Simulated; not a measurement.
**The chlorine atom (doublet): density functionals in def2-TZVPD**

Aim: run the chlorine atom (doublet) with a set of functionals in one basis and compare levels, spin and time.

The runs use an electronic-structure code, Gaussian basis; def2-TZVPD, all electrons in the functionals, frozen cores in the correlation of double hybrids and RPA.

To be run: SPW92, PBE, BLYP, revPBE, r2SCAN, B97M-V, PBE0, B3LYP, r2SCANh, r2SCAN0, BHLYP, CAM-B3LYP, wB97X-V, wB97M-V, HSE06, B2PLYP, PBE-QIDH, RPA-PBE.

**1. The atom**

A free atom, in its lowest state of this spin that the program finds.

1 atom, charge 0, spin multiplicity 2.

No dispersion term is added; B97M-V, wB97X-V, wB97M-V hold VV10 nonlocal correlation. B3LYP takes the VWN-RPA correlation. HSE06 is the plane-wave form.

**2. SPW92 (unrestricted)**

in.yaml

```yaml
crystal:
  periodic: [false, false, false]
  atoms:
    - {symbol: Cl, position_ang: [0.000000, 0.000000, 0.000000]}
basis:
  gaussian: {orbitals: def2-TZVPD}
magnetization: {spin_polarized: true, initial_magnetization: 1}
hamiltonian: {xc: {name: SPW92}}
```

The run is started by

```console
> dft run in.yaml --threads 1 --pin off --events-out ev --progress --plain --max-ram 2393MiB
```

What it wrote:

```text
Functional definition: SPW92
  name "SPW92"
  cite "Dirac, Proc. Camb. Phil. Soc. 26, 376 (1930) doi:10.1017/S0305004100016108"
  cite "Slater, Phys. Rev. 81, 385 (1951) doi:10.1103/PhysRev.81.385"
  cite "Perdew & Wang, Phys. Rev. B 45, 13244 (1992) doi:10.1103/PhysRevB.45.13244"
  exchange = slater_x
  correlation = pw_c
280 factors; their error is unknown
mean field evaluation 1: about -12480.2456 eV, gradient 4.9e0 eV
mean field evaluation 2: about -12480.0763 eV, gradient 7.8e0 eV
mean field evaluation 4: about -12480.2612 eV, gradient 4.5e0 eV
mean field evaluation 8: about -12480.2873 eV, gradient 3.9e0 eV
mean field evaluation 16: about -12480.1307 eV, gradient 6.8e0 eV
mean field evaluation 32: about -12480.3575 eV, gradient 1.9e-4 eV
mean field -12480.35700682 eV, -458.6446605107 hartree, gradient 7.4e-6 eV, S^2 0.751513; 2 other end points of the search recorded, 0 dependent functions left out
reference -12480.35705018 eV, -458.6446621042 hartree; 9, 8 occupied and 37, 38 virtual orbitals, 280 factors
Total energy: -12480.35705018 eV, -458.6446621042 hartree
```

Run time: 0.33 s. Hardware: 1 thread of AMD EPYC 9R14, shared host.

From the report: ⟨S²⟩ of the determinant 0.752 (pure doublet: 0.75).

**3. PBE (unrestricted)**

in.yaml, as its differences from that of step 2:

```diff
@@ -7,2 +7,3 @@
 magnetization: {spin_polarized: true, initial_magnetization: 1}
-hamiltonian: {xc: {name: SPW92}}
+hamiltonian: {xc: {name: PBE}}
+output: {orbitals: {seedname: orbitals}}
```

The command is unchanged.

What it wrote:

```text
Functional definition: PBE
  name "PBE"
  cite "Perdew, Burke & Ernzerhof, Phys. Rev. Lett. 77, 3865 (1996) doi:10.1103/PhysRevLett.77.3865"
  parent pbe
  parameter kappa = 0.804
  parameter beta = 0.06672455060314922
  exchange = pbe_x(kappa = kappa, mu = beta*pi^2/3)
  correlation = pbe_c(beta = beta)
280 factors; their error is unknown
mean field evaluation 1: about -12516.0000 eV, gradient 5.1e0 eV
mean field evaluation 2: about -12516.0966 eV, gradient 3.1e0 eV
mean field evaluation 4: about -12516.1346 eV, gradient 7.2e-2 eV
mean field evaluation 8: about -12516.1309 eV, gradient 8.0e-4 eV
mean field evaluation 16: about -12516.1309 eV, gradient 1.6e-5 eV
mean field evaluation 32: about -12516.1309 eV, gradient 7.3e-5 eV
mean field -12516.13085630 eV, -459.9593252308 hartree, gradient 7.3e-5 eV, S^2 0.752999; 2 other end points of the search recorded, 0 dependent functions left out
reference -12516.13090385 eV, -459.9593269784 hartree; 9, 8 occupied and 37, 38 virtual orbitals, 280 factors
Total energy: -12516.13090385 eV, -459.9593269784 hartree
```

Run time: 0.51 s. Hardware: 1 thread of AMD EPYC 9R14, shared host.

From the report: ⟨S²⟩ of the determinant 0.753 (pure doublet: 0.75).

**4. BLYP (unrestricted)**

in.yaml, as its differences from that of step 3:

```diff
@@ -7,3 +7,2 @@
 magnetization: {spin_polarized: true, initial_magnetization: 1}
-hamiltonian: {xc: {name: PBE}}
-output: {orbitals: {seedname: orbitals}}
+hamiltonian: {xc: {name: BLYP}}
```

Launched as before.

What it wrote:

```text
Functional definition: BLYP
  name "BLYP"
  cite "Becke, Phys. Rev. A 38, 3098 (1988) doi:10.1103/PhysRevA.38.3098"
  cite "Lee, Yang & Parr, Phys. Rev. B 37, 785 (1988) doi:10.1103/PhysRevB.37.785"
  parameter beta = 0.0042
  parameter a = 0.04918
  parameter b = 0.132
  parameter c = 0.2533
  parameter d = 0.349
  exchange = b88_x(beta = beta)
  correlation = lyp_c(a = a, b = b, c = c, d = d)
280 factors; their error is unknown
mean field evaluation 1: about -12521.2318 eV, gradient 5.1e0 eV
mean field evaluation 2: about -12521.3126 eV, gradient 3.6e0 eV
mean field evaluation 4: about -12521.3623 eV, gradient 6.7e-2 eV
mean field evaluation 8: about -12521.3585 eV, gradient 6.7e-4 eV
mean field evaluation 16: about -12521.3585 eV, gradient 1.8e-5 eV
mean field evaluation 32: about -12521.3585 eV, gradient 7.5e-5 eV
mean field -12521.35848978 eV, -460.1514372179 hartree, gradient 7.5e-5 eV, S^2 0.752545; 2 other end points of the search recorded, 0 dependent functions left out
reference -12521.35873804 eV, -460.1514463411 hartree; 9, 8 occupied and 37, 38 virtual orbitals, 280 factors
Total energy: -12521.35873804 eV, -460.1514463411 hartree
```

Wall time 0.51 s (1 thread of AMD EPYC 9R14, shared host).

From the report: ⟨S²⟩ of the determinant 0.753 (pure doublet: 0.75).

**5. revPBE (unrestricted)**

in.yaml, as its differences from that of step 4:

```diff
@@ -7,2 +7,2 @@
 magnetization: {spin_polarized: true, initial_magnetization: 1}
-hamiltonian: {xc: {name: BLYP}}
+hamiltonian: {xc: {name: revPBE}}
```

The command is unchanged.

What it wrote:

```text
Functional definition: revPBE
  name "revPBE"
  cite "Zhang & Yang, Phys. Rev. Lett. 80, 890 (1998) doi:10.1103/PhysRevLett.80.890"
  cite "Perdew, Burke & Ernzerhof, Phys. Rev. Lett. 77, 3865 (1996) doi:10.1103/PhysRevLett.77.3865"
  parameter kappa = 1.245
  parameter beta = 0.06672455060314922
  exchange = pbe_x(kappa = kappa, mu = beta*pi^2/3)
  correlation = pbe_c(beta = beta)
280 factors; their error is unknown
mean field evaluation 1: about -12518.9342 eV, gradient 5.1e0 eV
mean field evaluation 2: about -12519.0338 eV, gradient 3.0e0 eV
mean field evaluation 4: about -12519.0691 eV, gradient 7.3e-2 eV
mean field evaluation 8: about -12519.0652 eV, gradient 9.0e-4 eV
mean field evaluation 16: about -12519.0652 eV, gradient 2.3e-2 eV
mean field evaluation 32: about -12519.0652 eV, gradient 1.1e-4 eV
mean field -12519.06521894 eV, -460.0671610687 hartree, gradient 6.5e-6 eV, S^2 0.753312; 2 other end points of the search recorded, 0 dependent functions left out
reference -12519.06527816 eV, -460.0671632453 hartree; 9, 8 occupied and 37, 38 virtual orbitals, 280 factors
Total energy: -12519.06527816 eV, -460.0671632453 hartree
```

Wall time 0.51 s (1 thread of AMD EPYC 9R14, shared host).

From the report: ⟨S²⟩ of the determinant 0.753 (pure doublet: 0.75).

**6. r2SCAN (unrestricted)**

in.yaml, as its differences from that of step 5:

```diff
@@ -7,2 +7,2 @@
 magnetization: {spin_polarized: true, initial_magnetization: 1}
-hamiltonian: {xc: {name: revPBE}}
+hamiltonian: {xc: {name: r2SCAN}}
```

Launched as before.

What it wrote:

```text
Functional definition: r2SCAN
  name "r2SCAN"
  cite "Furness, Kaplan, Ning, Perdew & Sun, J. Phys. Chem. Lett. 11, 8208 (2020) doi:10.1021/acs.jpclett.0c02405"
  cite "Furness, Kaplan, Ning, Perdew & Sun, J. Phys. Chem. Lett. 11, 9248 (2020) doi:10.1021/acs.jpclett.0c03077"
  parent r2scan
  parameter k0 = 0.174
  parameter k1 = 0.065
  parameter a1 = 4.9479
  exchange = r2scan_x(k0 = k0, k1 = k1, a1 = a1)
  correlation = r2scan_c
280 factors; their error is unknown
mean field evaluation 1: about -12520.2878 eV, gradient 5.2e0 eV
mean field evaluation 2: about -12520.4163 eV, gradient 2.1e0 eV
mean field evaluation 4: about -12520.4337 eV, gradient 7.4e-2 eV
mean field evaluation 8: about -12520.4310 eV, gradient 7.2e-4 eV
mean field evaluation 16: about -12520.4314 eV, gradient 8.9e-4 eV
mean field -12520.43102968 eV, -460.1173536879 hartree, gradient 5.0e-6 eV, S^2 0.755871; 1 other end points of the search recorded, 0 dependent functions left out
reference -12520.43104689 eV, -460.1173543203 hartree; 9, 8 occupied and 37, 38 virtual orbitals, 280 factors
Total energy: -12520.43104689 eV, -460.1173543203 hartree
```

Wall time 0.9 s (1 thread of AMD EPYC 9R14, shared host).

From the report: ⟨S²⟩ of the determinant 0.756 (pure doublet: 0.75).

**7. B97M-V (unrestricted)**

in.yaml, as its differences from that of step 6:

```diff
@@ -7,2 +7,2 @@
 magnetization: {spin_polarized: true, initial_magnetization: 1}
-hamiltonian: {xc: {name: r2SCAN}}
+hamiltonian: {xc: {name: B97M-V}}
```

Launched as before.

What it wrote:

```text
Functional definition: B97M-V
  name "B97M-V"
  cite "Mardirossian & Head-Gordon, J. Chem. Phys. 142, 074111 (2015) doi:10.1063/1.4907719"
  cite "Becke, J. Chem. Phys. 107, 8554 (1997) doi:10.1063/1.475007"
  cite "Vydrov & Van Voorhis, J. Chem. Phys. 133, 244103 (2010) doi:10.1063/1.3521275"
  # Of w^i u^j: cxij and so on, Table III.
  parameter cx00 = 1.000
  parameter cx01 = 1.308
  parameter cx02 = 1.901
  parameter cx10 = 0.416
  parameter cx11 = 3.070
  parameter css00 = 1.000
  parameter css02 = -1.855
  parameter css10 = -5.668
  parameter css32 = -20.497
  parameter css42 = -20.364
  parameter cos00 = 1.000
  parameter cos01 = 1.573
  parameter cos03 = -6.298
  parameter cos10 = 2.535
  parameter cos32 = -6.427
  parameter b = 6.0
  parameter c = 0.01
  gx(w, u) = cx00 + cx01*u + cx02*u^2 + (cx10 + cx11*u)*w
  gss(w, u) = css00 + css02*u^2 + css10*w + (css32*w^3 + css42*w^4)*u^2
  gos(w, u) = cos00 + cos01*u + cos03*u^3 + cos10*w + cos32*w^3*u^2
  exchange = spin_sum(e_x_unif_s*gx(b97_w, b97_u_x))
  correlation = spin_sum(e_c_pw_mod_same_spin*gss(b97_w, b97_u_same))
      + integral(e_c_pw_mod_opposite_spin*gos(b97_w_opposite, b97_u_opposite)) + vv10(b, c)
280 factors; their error is unknown
mean field evaluation 1: about -12517.8540 eV, gradient 4.7e0 eV
mean field evaluation 2: about -12517.9496 eV, gradient 1.9e0 eV
mean field evaluation 4: about -12517.9636 eV, gradient 4.8e-2 eV
mean field evaluation 8: about -12517.9605 eV, gradient 1.5e-3 eV
mean field evaluation 16: about -12517.9605 eV, gradient 2.6e-2 eV
mean field evaluation 32: about -12517.9605 eV, gradient 1.2e-4 eV
mean field -12517.96053512 eV, -460.0265646874 hartree, gradient 6.9e-6 eV, S^2 0.754217; 2 other end points of the search recorded, 0 dependent functions left out
reference -12517.96060450 eV, -460.0265672369 hartree; 9, 8 occupied and 37, 38 virtual orbitals, 280 factors
Total energy: -12517.96060450 eV, -460.0265672369 hartree
```

Run time: 1.4 s. Hardware: 1 thread of AMD EPYC 9R14, shared host.

From the report: ⟨S²⟩ of the determinant 0.754 (pure doublet: 0.75).

**8. PBE0 (unrestricted)**

in.yaml, as its differences from that of step 7:

```diff
@@ -7,2 +7,3 @@
 magnetization: {spin_polarized: true, initial_magnetization: 1}
-hamiltonian: {xc: {name: B97M-V}}
+hamiltonian: {xc: {name: PBE0}}
+output: {orbitals: {seedname: orbitals}}
```

Same command.

What it wrote:

```text
Functional definition: PBE0
  name "PBE0"
  cite "Adamo & Barone, J. Chem. Phys. 110, 6158 (1999) doi:10.1063/1.478522"
  cite "Perdew, Burke & Ernzerhof, Phys. Rev. Lett. 77, 3865 (1996) doi:10.1103/PhysRevLett.77.3865"
  parent pbe
  parameter a = 0.25
  parameter kappa = 0.804
  parameter beta = 0.06672455060314922
  exchange = (1 - a)*pbe_x(kappa = kappa, mu = beta*pi^2/3) + a*exact_x
  correlation = pbe_c(beta = beta)
308 factors; their error is unknown
mean field evaluation 1: about -12517.0385 eV, gradient 4.7e0 eV
mean field evaluation 2: about -12517.1442 eV, gradient 1.4e0 eV
mean field evaluation 4: about -12517.1526 eV, gradient 7.4e-2 eV
mean field evaluation 8: about -12517.1825 eV, gradient 2.2e-3 eV
mean field -12517.18247106 eV, -459.9979713604 hartree, gradient 1.1e-5 eV, S^2 0.754142; 0 other end points of the search recorded, 0 dependent functions left out
reference -12517.18250493 eV, -459.9979726051 hartree; 9, 8 occupied and 37, 38 virtual orbitals, 308 factors
Total energy: -12517.18250493 eV, -459.9979726051 hartree
```

Wall time 0.3 s (1 thread of AMD EPYC 9R14, shared host).

From the report: ⟨S²⟩ of the determinant 0.754 (pure doublet: 0.75).

**9. B3LYP (unrestricted)**

in.yaml, as its differences from that of step 8:

```diff
@@ -7,3 +7,2 @@
 magnetization: {spin_polarized: true, initial_magnetization: 1}
-hamiltonian: {xc: {name: PBE0}}
-output: {orbitals: {seedname: orbitals}}
+hamiltonian: {xc: {name: B3LYP}}
```

The command is unchanged.

What it wrote:

```text
Functional definition: B3LYP
  name "B3LYP"
  cite "Stephens, Devlin, Chabalowski & Frisch, J. Phys. Chem. 98, 11623 (1994) doi:10.1021/j100096a001"
  cite "Becke, Phys. Rev. A 38, 3098 (1988) doi:10.1103/PhysRevA.38.3098"
  cite "Lee, Yang & Parr, Phys. Rev. B 37, 785 (1988) doi:10.1103/PhysRevB.37.785"
  cite "Vosko, Wilk & Nusair, Can. J. Phys. 58, 1200 (1980) doi:10.1139/p80-159"
  parameter a0 = 0.2
  parameter ax = 0.72
  parameter ac = 0.81
  exchange = (1 - a0 - ax)*slater_x + ax*b88_x + a0*exact_x
  correlation = (1 - ac)*vwn_rpa_c + ac*lyp_c
296 factors; their error is unknown
mean field evaluation 1: about -12521.6738 eV, gradient 4.6e0 eV
mean field evaluation 2: about -12521.7661 eV, gradient 1.9e0 eV
mean field evaluation 4: about -12521.7793 eV, gradient 5.9e-2 eV
mean field evaluation 8: about -12521.8022 eV, gradient 1.6e-3 eV
mean field -12521.80220992 eV, -460.1677436322 hartree, gradient 5.2e-6 eV, S^2 0.753218; 0 other end points of the search recorded, 0 dependent functions left out
reference -12521.80240026 eV, -460.1677506270 hartree; 9, 8 occupied and 37, 38 virtual orbitals, 296 factors
Total energy: -12521.80240026 eV, -460.1677506270 hartree
```

Run time: 0.36 s. Hardware: 1 thread of AMD EPYC 9R14, shared host.

From the report: ⟨S²⟩ of the determinant 0.753 (pure doublet: 0.75).

**10. r2SCANh (unrestricted)**

in.yaml, as its differences from that of step 9:

```diff
@@ -7,2 +7,2 @@
 magnetization: {spin_polarized: true, initial_magnetization: 1}
-hamiltonian: {xc: {name: B3LYP}}
+hamiltonian: {xc: {name: r2SCANh}}
```

Launched as before.

What it wrote:

```text
Functional definition: r2SCANh
  name "r2SCANh"
  cite "Bursch, Neugebauer, Ehlert & Grimme, J. Chem. Phys. 156, 134105 (2022) doi:10.1063/5.0086040"
  cite "Furness, Kaplan, Ning, Perdew & Sun, J. Phys. Chem. Lett. 11, 8208 (2020) doi:10.1021/acs.jpclett.0c02405"
  cite "Furness, Kaplan, Ning, Perdew & Sun, J. Phys. Chem. Lett. 11, 9248 (2020) doi:10.1021/acs.jpclett.0c03077"
  parent r2scan
  parameter a = 0.1
  parameter k0 = 0.174
  parameter k1 = 0.065
  parameter a1 = 4.9479
  exchange = (1 - a)*r2scan_x(k0 = k0, k1 = k1, a1 = a1) + a*exact_x
  correlation = r2scan_c
280 factors; their error is unknown
mean field evaluation 1: about -12520.2718 eV, gradient 5.1e0 eV
mean field evaluation 2: about -12520.3997 eV, gradient 1.7e0 eV
mean field evaluation 4: about -12520.4120 eV, gradient 7.6e-2 eV
mean field evaluation 8: about -12520.4224 eV, gradient 8.6e-4 eV
mean field -12520.42241707 eV, -460.1170371801 hartree, gradient 5.1e-6 eV, S^2 0.756072; 0 other end points of the search recorded, 0 dependent functions left out
reference -12520.42243216 eV, -460.1170377349 hartree; 9, 8 occupied and 37, 38 virtual orbitals, 280 factors
Total energy: -12520.42243216 eV, -460.1170377349 hartree
```

Run time: 0.66 s. Hardware: 1 thread of AMD EPYC 9R14, shared host.

From the report: ⟨S²⟩ of the determinant 0.756 (pure doublet: 0.75).

**11. r2SCAN0 (unrestricted)**

in.yaml, as its differences from that of step 10:

```diff
@@ -7,2 +7,2 @@
 magnetization: {spin_polarized: true, initial_magnetization: 1}
-hamiltonian: {xc: {name: r2SCANh}}
+hamiltonian: {xc: {name: r2SCAN0}}
```

Same command.

What it wrote:

```text
Functional definition: r2SCAN0
  name "r2SCAN0"
  cite "Bursch, Neugebauer, Ehlert & Grimme, J. Chem. Phys. 156, 134105 (2022) doi:10.1063/5.0086040"
  cite "Furness, Kaplan, Ning, Perdew & Sun, J. Phys. Chem. Lett. 11, 8208 (2020) doi:10.1021/acs.jpclett.0c02405"
  cite "Furness, Kaplan, Ning, Perdew & Sun, J. Phys. Chem. Lett. 11, 9248 (2020) doi:10.1021/acs.jpclett.0c03077"
  parent r2scan
  parameter a = 0.25
  parameter k0 = 0.174
  parameter k1 = 0.065
  parameter a1 = 4.9479
  exchange = (1 - a)*r2scan_x(k0 = k0, k1 = k1, a1 = a1) + a*exact_x
  correlation = r2scan_c
308 factors; their error is unknown
mean field evaluation 1: about -12520.2459 eV, gradient 5.0e0 eV
mean field evaluation 2: about -12520.3734 eV, gradient 1.3e0 eV
mean field evaluation 4: about -12520.3831 eV, gradient 9.2e-2 eV
mean field evaluation 8: about -12520.4133 eV, gradient 1.0e-3 eV
mean field -12520.41325164 eV, -460.1167003567 hartree, gradient 7.0e-6 eV, S^2 0.756374; 0 other end points of the search recorded, 0 dependent functions left out
reference -12520.41326381 eV, -460.1167008040 hartree; 9, 8 occupied and 37, 38 virtual orbitals, 308 factors
Total energy: -12520.41326381 eV, -460.1167008040 hartree
```

Run time: 0.63 s. Hardware: 1 thread of AMD EPYC 9R14, shared host.

From the report: ⟨S²⟩ of the determinant 0.756 (pure doublet: 0.75).

**12. BHLYP (unrestricted)**

in.yaml, as its differences from that of step 11:

```diff
@@ -7,2 +7,2 @@
 magnetization: {spin_polarized: true, initial_magnetization: 1}
-hamiltonian: {xc: {name: r2SCAN0}}
+hamiltonian: {xc: {name: BHLYP}}
```

Launched as before.

What it wrote:

```text
Functional definition: BHLYP
  name "BHLYP"
  cite "Becke, J. Chem. Phys. 98, 1372 (1993) doi:10.1063/1.464304"
  cite "Becke, Phys. Rev. A 38, 3098 (1988) doi:10.1103/PhysRevA.38.3098"
  cite "Lee, Yang & Parr, Phys. Rev. B 37, 785 (1988) doi:10.1103/PhysRevB.37.785"
  parameter a = 0.5
  exchange = (1 - a)*b88_x + a*exact_x
  correlation = lyp_c
328 factors; their error is unknown
mean field evaluation 1: about -12521.3266 eV, gradient 4.5e0 eV
mean field evaluation 2: about -12521.4281 eV, gradient 1.0e0 eV
mean field evaluation 4: about -12521.4357 eV, gradient 9.1e-2 eV
mean field evaluation 8: about -12521.4992 eV, gradient 6.9e-4 eV
mean field -12521.49922254 eV, -460.1566090512 hartree, gradient 5.8e-5 eV, S^2 0.754696; 0 other end points of the search recorded, 0 dependent functions left out
reference -12521.49934742 eV, -460.1566136407 hartree; 9, 8 occupied and 37, 38 virtual orbitals, 328 factors
Total energy: -12521.49934742 eV, -460.1566136407 hartree
```

Run time: 0.33 s. Hardware: 1 thread of AMD EPYC 9R14, shared host.

From the report: ⟨S²⟩ of the determinant 0.755 (pure doublet: 0.75).

**13. CAM-B3LYP (unrestricted)**

in.yaml, as its differences from that of step 12:

```diff
@@ -7,2 +7,2 @@
 magnetization: {spin_polarized: true, initial_magnetization: 1}
-hamiltonian: {xc: {name: BHLYP}}
+hamiltonian: {xc: {name: CAM-B3LYP}}
```

Same command.

What it wrote:

```text
Functional definition: CAM-B3LYP
  name "CAM-B3LYP"
  cite "Yanai, Tew & Handy, Chem. Phys. Lett. 393, 51 (2004) doi:10.1016/j.cplett.2004.06.011"
  cite "Iikura, Tsuneda, Yanai & Hirao, J. Chem. Phys. 115, 3540 (2001) doi:10.1063/1.1383587"
  cite "Becke, Phys. Rev. A 38, 3098 (1988) doi:10.1103/PhysRevA.38.3098"
  cite "Lee, Yang & Parr, Phys. Rev. B 37, 785 (1988) doi:10.1103/PhysRevB.37.785"
  cite "Vosko, Wilk & Nusair, Can. J. Phys. 58, 1200 (1980) doi:10.1139/p80-159"
  parameter alpha = 0.19
  parameter beta = 0.46
  parameter omega = 0.33/bohr
  parameter ac = 0.81
  # Exact exchange under (alpha + beta erf(omega r))/r, Becke's under what is left of 1/r.
  exchange = (1 - alpha - beta)*b88_x + beta*b88_x_sr(omega) + alpha*exact_x + beta*exact_x_lr(omega)
  correlation = (1 - ac)*vwn5_c + ac*lyp_c
296 factors; their error is unknown
70 factors; integrals over basis functions are off by at most 1.1e-4 eV
mean field evaluation 1: about -12521.6658 eV, gradient 4.3e0 eV
mean field evaluation 2: about -12521.7538 eV, gradient 1.1e0 eV
mean field evaluation 4: about -12521.7599 eV, gradient 7.8e-2 eV
mean field evaluation 8: about -12521.7815 eV, gradient 2.5e-3 eV
mean field -12521.78152088 eV, -460.1669833240 hartree, gradient 3.4e-5 eV, S^2 0.753331; 0 other end points of the search recorded, 0 dependent functions left out
reference -12521.78161346 eV, -460.1669867261 hartree; 9, 8 occupied and 37, 38 virtual orbitals, 296 factors
Total energy: -12521.78161346 eV, -460.1669867261 hartree
```

Wall time 0.36 s (1 thread of AMD EPYC 9R14, shared host).

From the report: ⟨S²⟩ of the determinant 0.753 (pure doublet: 0.75).

**14. wB97X-V (unrestricted)**

in.yaml, as its differences from that of step 13:

```diff
@@ -7,2 +7,2 @@
 magnetization: {spin_polarized: true, initial_magnetization: 1}
-hamiltonian: {xc: {name: CAM-B3LYP}}
+hamiltonian: {xc: {name: wB97X-V}}
```

Same command.

What it wrote:

```text
Functional definition: wB97X-V
  name "wB97X-V"
  cite "Mardirossian & Head-Gordon, Phys. Chem. Chem. Phys. 16, 9904 (2014) doi:10.1039/C3CP54374A"
  cite "Becke, J. Chem. Phys. 107, 8554 (1997) doi:10.1063/1.475007"
  cite "Vydrov & Van Voorhis, J. Chem. Phys. 133, 244103 (2010) doi:10.1063/1.3521275"
  parameter omega = 0.3/bohr
  parameter cx = 0.167
  parameter cx1 = 0.603
  parameter cx2 = 1.194
  parameter css0 = 0.556
  parameter css1 = -0.257
  parameter cos0 = 1.219
  parameter cos1 = -1.850
  parameter b = 6.0
  parameter c = 0.01
  exchange = spin_sum(e_x_unif_sr(omega)*poly(b97_u_x, 1 - cx, cx1, cx2)) + cx*exact_x_sr(omega) + exact_x_lr(omega)
  correlation = spin_sum(e_c_pw_same_spin*poly(b97_u_same, css0, css1))
      + integral(e_c_pw_opposite_spin*poly(b97_u_opposite, cos0, cos1)) + vv10(b, c)
289 factors; their error is unknown
60 factors; integrals over basis functions are off by at most 9.2e-5 eV
mean field evaluation 1: about -12519.3142 eV, gradient 4.0e0 eV
mean field evaluation 2: about -12519.3920 eV, gradient 8.0e-1 eV
mean field evaluation 4: about -12519.3969 eV, gradient 7.5e-2 eV
mean field evaluation 8: about -12519.4161 eV, gradient 2.2e-3 eV
mean field -12519.41608176 eV, -460.0800550396 hartree, gradient 6.6e-5 eV, S^2 0.752937; 0 other end points of the search recorded, 0 dependent functions left out
reference -12519.41607981 eV, -460.0800549681 hartree; 9, 8 occupied and 37, 38 virtual orbitals, 289 factors
Total energy: -12519.41607981 eV, -460.0800549681 hartree
```

It took 0.72 s on 1 thread of AMD EPYC 9R14, shared host.

From the report: ⟨S²⟩ of the determinant 0.753 (pure doublet: 0.75).

(Part 1 of 2 ends here.)
